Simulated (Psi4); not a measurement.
# CH3F (fluoromethane), step by step

We compute a geometry optimisation (SVWN-RPA/pcseg-1), then the harmonic vibrations, then a single-point energy (FNO-CCSD(T)/cc-pVTZ), then the excited states (TDA-SVWN-RPA/pcseg-1) of CH3F (fluoromethane). 

The calculation is run with Psi4 1.11.

**Experimental background.**

NIST CCCBDB quotes, for the gas: dipole moment 1.85 D.

The results are compared with them further down.

## 1. The molecule

The species is CH3F (5 atoms), meant as a singlet with charge 0. SMILES: `CF`. All atoms were displaced at random from a relaxed shape. The run starts from this shape.

Bond lengths: C1–F2 1.310 Å, C1–H3 0.945 Å, C1–H4 1.078 Å, C1–H5 1.145 Å. Angles: F2–C1–H3 111.2°, F2–C1–H4 110.9°, F2–C1–H5 103.7°, H3–C1–H4 109.6°, H3–C1–H5 107.2°, H4–C1–H5 114.1°.

## 2. A geometry optimisation at SVWN-RPA/pcseg-1 (density fitting) (run 1)

The input, calc.inp:

```
memory 1600 MB

molecule molecule1 {
  C
  F 1 r2
  H 1 r3 2 a3
  H 1 r4 3 a4 2 d4
  H 1 r5 3 a5 4 d5

  r2 = 1.310054
  r3 = 0.94532
  a3 = 111.22423
  r4 = 1.078039
  a4 = 109.60119
  d4 = 122.94101
  r5 = 1.144976
  a5 = 107.24448
  d5 = 124.31663
  units angstrom
}

set {
  geom_maxiter 60
}

result, w = optimize("svwn/pcseg-1", return_wfn=True)
```

On the command line:

```bash
$ psi4 -n 1 calc.inp calc.out
```

calc.out:

```text
[...]
  Running in c1 symmetry.
[...]
  Nuclear repulsion =   39.229851844283857
[...]
  Multiplicity = 1
[...]
  Nalpha       = 9
  Nbeta        = 9
[...]
    Number of basis functions: 43
[...]
   @DF-RKS iter   1:  -138.80494528074686   -2.67454e-02   1.47785e-02 DIIS/ADIIS
[...]
   @DF-RKS iter   6:  -139.03724744079591   -2.01794e-12   4.78036e-09 DIIS
[...]
  @DF-RKS Final Energy:  -139.03724744079591
   => Energetics <=
    Nuclear Repulsion Energy =             37.3747877540518800
    One-Electron Energy =                -266.3262727583012293
    Two-Electron Energy =                 106.1937075837845867
    DFT Exchange-Correlation Energy =     -16.2794700203311464
    Empirical Dispersion Energy =           0.0000000000000000
    VV10 Nonlocal Energy =                  0.0000000000000000
    Total Energy =                       -139.0372474407959089
[...]
 Multipole Moments:
 ------------------------------------------------------------------------------------
     Multipole            Electronic (a.u.)      Nuclear  (a.u.)        Total (a.u.)
 ------------------------------------------------------------------------------------
 L = 1.  Multiply by 2.5417464519 to convert [e a0] to [Debye]
 Dipole X            :         -0.0001517            0.0001651            0.0000134
 Dipole Y            :          0.0000396           -0.0000403           -0.0000007
 Dipole Z            :          2.9815166           -3.7066473           -0.7251307
 Magnitude           :                                                    0.7251307
[...]
  -Total Gradient:
     Atom            X                  Y                   Z
    ------   -----------------  -----------------  -----------------
       1       -0.000031317495     0.000010314797    -0.000203493553
       2        0.000007547034    -0.000003710379     0.000091787858
       3        0.000008278250    -0.000002826111     0.000032655988
       4        0.000003517677    -0.000002220766     0.000035329708
       5        0.000011022574    -0.000001945564     0.000036745653
[...]
    Final optimized geometry and variables:
    Molecular point group: c1
    Full point group: C1
    Geometry (in Angstrom), charge = 0, multiplicity = 1:
    C
    F             1          r2
    H             1          r3      2          a3
    H             1          r4      3          a4      2          d4
    H             1          r5      3          a5      4          d5
    a3        =  109.6315331323
    a4        =  109.3167654060
    a5        =  109.3079887097
    d4        =  120.1998981416
    d5        =  119.6130866483
[...]
```

On the terminal:

```text
Optimizer: Optimization complete!
```

It took 7.8 s on 1 thread of Intel Xeon 6975P-C (Granite Rapids), shared host; peak memory 0.26 GiB.

The path in brief:

| step | energy from the first frame kept (eV) | largest force (eV/Å) |
| --- | --- | --- |
| 0 | 0.0000 | 8.4534 |
| 1 | -0.7344 | 1.1334 |
| 2 | -0.7587 | 0.3304 |
| 3 | -0.7620 | 0.1599 |
| 4 | -0.7626 | 0.0754 |
| 5 | -0.7627 | 0.0274 |
| 6 | -0.7627 | 0.0106 |

After the run. Bond lengths: C1–F2 1.370 Å, C1–H3 1.108 Å, C1–H4 1.108 Å, C1–H5 1.108 Å. Angles: F2–C1–H3 109.6°, F2–C1–H4 109.6°, F2–C1–H5 109.6°, H3–C1–H4 109.3°, H3–C1–H5 109.3°, H4–C1–H5 109.3°.

## 3. The harmonic vibrations at SVWN-RPA/pcseg-1 (density fitting) (run 2)

The input, calc.in:

```
memory 1600 MB

molecule system {
  C
  F 1 R2
  H 1 R3 2 A3
  H 1 R4 3 A4 2 D4
  H 1 R5 4 A5 3 D5

  R2 = 1.369757
  R3 = 1.107816
  A3 = 109.63154
  R4 = 1.107813
  A4 = 109.31678
  D4 = 120.19995
  R5 = 1.107839
  A5 = 109.31239
  D5 = -119.61033
  units angstrom
}

set {
  basis pcseg-1
  t 400.0
  rotational_symmetry_number 3
}

frequencies("svwn")
```

On the command line:

```bash
$ psi4 -i calc.in -o calc.out -n 1
```

calc.out:

```text
[...]
  Running in c1 symmetry.
[...]
  Nuclear repulsion =   37.374790484850202
[...]
  Multiplicity = 1
[...]
  Nalpha       = 9
  Nbeta        = 9
[...]
    Number of basis functions: 43
[...]
   @DF-RKS iter   1:  -138.86121083550373   -1.66126e-01   1.35785e-02 ADIIS/DIIS
[...]
  -Total Gradient:
     Atom            X                  Y                   Z
    ------   -----------------  -----------------  -----------------
       1       -0.000031833888     0.000010897723    -0.000203039692
       2        0.000007591289    -0.000003707235     0.000091552154
       3        0.000008263663    -0.000002939756     0.000032721604
       4        0.000003462688    -0.000002305957     0.000035254270
       5        0.000011564074    -0.000002327550     0.000036542908
[...]
   @DF-RKS iter   9:  -139.03724744348958   -5.82645e-12   6.72617e-09 DIIS
[...]
    Orbital Energies [Eh]
    ---------------------
    Doubly Occupied:
       1A    -24.070974     2A     -9.859439     3A     -1.105319
       4A     -0.643843     5A     -0.461145     6A     -0.444882
       7A     -0.444872     8A     -0.305498     9A     -0.305488
[...]
  @DF-RKS Final Energy:  -139.03724744348958
   => Energetics <=
    Nuclear Repulsion Energy =             37.3747904848502017
    One-Electron Energy =                -266.3262792665469192
    Two-Electron Energy =                 106.1937112689190599
    DFT Exchange-Correlation Energy =     -16.2794699307119224
    Empirical Dispersion Energy =           0.0000000000000000
    VV10 Nonlocal Energy =                  0.0000000000000000
    Total Energy =                       -139.0372474434895764
[...]
  ==> Harmonic Vibrational Analysis <==
[...]
  Freq [cm^-1]                1111.8673           1149.0337           1149.1432
[...]
  IR activ [km/mol]            101.3630             0.0103              0.0102
[...]
  Freq [cm^-1]                1414.4683           1414.6577           1420.5795
[...]
  IR activ [km/mol]             8.1693              8.1671              1.6765
[...]
  Freq [cm^-1]                2953.6320           3053.7239           3053.9082
[...]
  IR activ [km/mol]            28.8454             24.3589             24.3471
[...]
  Total E_0, Enthalpy at 0 [K]                                                         -138.99915417 [Eh]
[...]
  Total H, Enthalpy at  400.00 [K]                                                     -138.99370195 [Eh]
[...]
  Total G, Gibbs energy at  400.00 [K]                                                 -139.02945073 [Eh]
[...]
```

It took 11 s on 1 thread of Intel Xeon 6975P-C (Granite Rapids), shared host; peak memory 0.26 GiB.

## 4. A single-point energy at FNO-CCSD(T)/cc-pVTZ (run 3)

The input, ch3f.inp:

```
memory 1600 mb

molecule {
  0 1
  C     -0.089945     0.032457    -0.017886
  F      1.072915    -0.672832    -0.180854
  H     -0.951672    -0.663692    -0.025662
  H     -0.201236     0.762598    -0.843572
  H     -0.064727     0.573361     0.948599
  units angstrom
}

set scf_type pk
set freeze_core true

e = energy("fno-ccsd(t)/cc-pVTZ")
```

On the command line:

```bash
$ psi4 ch3f.inp ch3f.out -n 1
```

ch3f.out:

```text
[...]
  Running in c1 symmetry.
[...]
  Nuclear repulsion =   37.374789604643901
[...]
  Multiplicity = 1
[...]
  Nalpha       = 9
  Nbeta        = 9
[...]
    Number of basis functions: 102
[...]
   @RHF iter   1:  -139.06074927051722   -5.91662e-01   2.50079e-03 DIIS/ADIIS
[...]
   @RHF iter  10:  -139.09339776092378   -4.03588e-12   3.04060e-09 DIIS
[...]
    Orbital Energies [Eh]
    ---------------------
    Doubly Occupied:
       1A    -26.275831     2A    -11.309623     3A     -1.590598
       4A     -0.947647     5A     -0.694761     6A     -0.694755
       7A     -0.676890     8A     -0.523136     9A     -0.523116
[...]
  @RHF Final Energy:  -139.09339776092378
   => Energetics <=
    Nuclear Repulsion Energy =             37.3747896046439010
    One-Electron Energy =                -266.4636642907950659
    Two-Electron Energy =                  89.9954769252273934
    Total Energy =                       -139.0933977609237786
[...]
 Multipole Moments:
 ------------------------------------------------------------------------------------
     Multipole            Electronic (a.u.)      Nuclear  (a.u.)        Total (a.u.)
 ------------------------------------------------------------------------------------
 L = 1.  Multiply by 2.5417464519 to convert [e a0] to [Debye]
 Dipole X            :          2.4936462           -3.1467370           -0.6530907
 Dipole Y            :         -1.5124711            1.9085734            0.3961023
 Dipole Z            :         -0.3496431            0.4411682            0.0915251
 Magnitude           :                                                    0.7692863
[...]
      * MP2 total energy:                   -139.527734312568
[...]
      * MP2 total energy:                   -139.527734312568
[...]
      * MP3 total energy:                   -139.539946966462
[...]
      * CCSD total energy:                  -139.544067467413
[...]
      * CCSD(T) total energy                -139.557324287901
[...]
```

It took 19 s on 1 thread of Intel Xeon 6975P-C (Granite Rapids), shared host; peak memory 0.96 GiB.

## 5. The excited states at TDA-SVWN-RPA/pcseg-1 (density fitting, save jk yes) (run 4)

The input, calc.inp:

```
memory 1600 MB

molecule system {
  0 1
  C     -0.089945     0.032457    -0.017886
  F      1.072915    -0.672832    -0.180854
  H     -0.951672    -0.663692    -0.025662
  H     -0.201236     0.762598    -0.843572
  H     -0.064727     0.573361     0.948599
  units angstrom
  symmetry c1
}

set basis pcseg-1
set reference rks
set save_jk true

from psi4.driver.procrouting.response.scf_response import tdscf_excitations
e, wfn = energy("svwn", return_wfn=True)
states = tdscf_excitations(wfn, states=6, tda=True)
```

On the command line:

```bash
$ psi4 -i calc.inp -o calc.out -n 1
```

calc.out:

```text
[...]
  Running in c1 symmetry.
[...]
  Nuclear repulsion =   37.374789604643901
[...]
  Multiplicity = 1
[...]
  Nalpha       = 9
  Nbeta        = 9
[...]
    Number of basis functions: 43
[...]
   @DF-RKS iter   1:  -138.86121087116607   -1.66126e-01   1.35785e-02 DIIS/ADIIS
[...]
   @DF-RKS iter   7:  -139.03724748525926   -6.19979e-08   6.59576e-07 DIIS
[...]
    Orbital Energies [Eh]
    ---------------------
    Doubly Occupied:
       1A    -24.070972     2A     -9.859438     3A     -1.105318
       4A     -0.643843     5A     -0.461144     6A     -0.444882
       7A     -0.444871     8A     -0.305498     9A     -0.305487
[...]
  @DF-RKS Final Energy:  -139.03724748525926
   => Energetics <=
    Nuclear Repulsion Energy =             37.3747896046439010
    One-Electron Energy =                -266.3263629901482545
    Two-Electron Energy =                 106.1938050661376849
    DFT Exchange-Correlation Energy =     -16.2794791658925888
    Empirical Dispersion Energy =           0.0000000000000000
    VV10 Nonlocal Energy =                  0.0000000000000000
    Total Energy =                       -139.0372474852592575
[...]
 Multipole Moments:
 ------------------------------------------------------------------------------------
     Multipole            Electronic (a.u.)      Nuclear  (a.u.)        Total (a.u.)
 ------------------------------------------------------------------------------------
 L = 1.  Multiply by 2.5417464519 to convert [e a0] to [Debye]
 Dipole X            :          2.5311424           -3.1467370           -0.6155946
 Dipole Y            :         -1.5352075            1.9085734            0.3733658
 Dipole Z            :         -0.3548828            0.4411682            0.0862854
 Magnitude           :                                                    0.7251234
[...]
**********                               WARNING                                **********
**********       The names of excited state variables changed between 1.5       **********
[...]
**********                               WARNING                                **********
**********  Length-gauge rotatory strengths are **NOT** gauge-origin invariant  **********
[...]
                                    Excitation Energy         Total Energy        Oscillator Strength             Rotatory Strength
[...]
Excited State    1 (1 A):   0.32549 au   139.99 nm f = 0.0554
[...]
Excited State    3 (1 A):   0.36511 au   124.79 nm f = 0.0045
[...]
Excited State    4 (1 A):   0.36513 au   124.79 nm f = 0.0045
[...]
Excited State    5 (1 A):   0.37658 au   120.99 nm f = 0.0000
[...]
Excited State    6 (1 A):   0.38278 au   119.03 nm f = 0.0880
[...]
```

Wall time 4.5 s (1 thread of Intel Xeon 6975P-C (Granite Rapids), shared host); peak memory 0.23 GiB.

The roots found:

| excited state | energy (eV) | strength | label |
| --- | --- | --- | --- |
| 1 | 8.857 | 0.0554 | A 1 |
| 2 | 8.857 | 0.0554 | A 1 |
| 3 | 9.935 | 0.0045 | A 1 |
| 4 | 9.936 | 0.0045 | A 1 |
| 5 | 10.247 | 0.0000 | A 1 |
| 6 | 10.416 | 0.0880 | A 1 |

## 6. Outcome

| quantity | value |
| --- | --- |
| run 1, SVWN-RPA/pcseg-1: total energy at the end | -139.03725 Eh |
| run 1, SVWN-RPA/pcseg-1: dipole moment | 1.84 D |
| run 1, SVWN-RPA/pcseg-1: HOMO energy | -8.31 eV |
| run 1, SVWN-RPA/pcseg-1: LUMO energy | 0.44 eV |
| run 1, SVWN-RPA/pcseg-1: HOMO–LUMO gap | 8.75 eV |
| run 2, SVWN-RPA/pcseg-1: lowest harmonic wavenumber | 1112 cm⁻¹ |
| run 2, SVWN-RPA/pcseg-1: highest harmonic wavenumber | 3054 cm⁻¹ |
| run 2, SVWN-RPA/pcseg-1: zero-point energy | 100.0 kJ/mol |
| run 2, SVWN-RPA/pcseg-1: ideal-gas entropy at 400 K (symmetry number 3 as used) | 56.1 cal/(mol K) |
| run 3, FNO-CCSD(T)/cc-pVTZ: total energy | -139.55732 Eh |
| run 3, FNO-CCSD(T)/cc-pVTZ: HOMO energy (Hartree–Fock orbitals) | -14.23 eV |
| run 3, FNO-CCSD(T)/cc-pVTZ: LUMO energy (Hartree–Fock orbitals) | 3.88 eV |
| run 3, FNO-CCSD(T)/cc-pVTZ: HOMO–LUMO gap (Hartree–Fock orbitals) | 18.12 eV |
| run 3, FNO-CCSD(T)/cc-pVTZ: correlation energy (2 core orbitals frozen) | -463.9 mEh |
| run 3, FNO-CCSD(T)/cc-pVTZ: (T) correction | -13.26 mEh |
| run 3, FNO-CCSD(T)/cc-pVTZ: T1 diagnostic | 0.009 |
| run 4, TDA-SVWN-RPA/pcseg-1: ground-state or mean-field energy | -139.03725 Eh |
| run 4, TDA-SVWN-RPA/pcseg-1: dipole moment (SVWN-RPA Kohn–Sham density) | 1.84 D |
| run 4, TDA-SVWN-RPA/pcseg-1: HOMO energy (SVWN-RPA Kohn–Sham orbitals) | -8.31 eV |
| run 4, TDA-SVWN-RPA/pcseg-1: LUMO energy (SVWN-RPA Kohn–Sham orbitals) | 0.44 eV |
| run 4, TDA-SVWN-RPA/pcseg-1: HOMO–LUMO gap (SVWN-RPA Kohn–Sham orbitals) | 8.75 eV |
| run 4, TDA-SVWN-RPA/pcseg-1: lowest excitation energy | 8.86 eV |

The optimisation (run 1, SVWN-RPA/pcseg-1) took 7 steps and changed the energy by -0.763 eV. All 9 modes (run 2, SVWN-RPA/pcseg-1) are real, so the shape is a minimum at this level. At SVWN-RPA/pcseg-1: Experiment gives 1.85 D for the dipole moment (NIST CCCBDB), so the computed value is within 0.01 D. The triples (run 3, FNO-CCSD(T)/cc-pVTZ) make up 2.9 % of the correlation energy. The brightest of the 6 transitions from the ground state lies at 8.86 eV (140 nm, f = 0.111, degenerate roots summed). The basis has no diffuse functions, so Rydberg states are missing or pushed up, and the true lowest state may lie lower.
